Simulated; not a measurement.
**Question.** Nb (bcc (W type), space group No. 229) is relaxed with r²SCAN in a plane-wave PAW code. What lattice parameters of the conventional cell result?

**Answer.** a = 3.302 Å.

Measured, for comparison: a (Å) 3.294 [static lattice; 0 K; as given in Daniel Mejia-Rodriguez, S. B. Trickey, Physical review. B. (2018), arXiv:1807.09216] against 3.302. The calculation is for a static lattice.

Space group Im-3m (bcc (W type)). The cell was relaxed with r²SCAN under the symmetry of its start. The run is not spin-polarised.

Potentials: the earlier of the program's two PAW sets. The files were generated under PBE; for other functionals the program regenerates the frozen cores, and for LDA and PBEsol the local potential too.
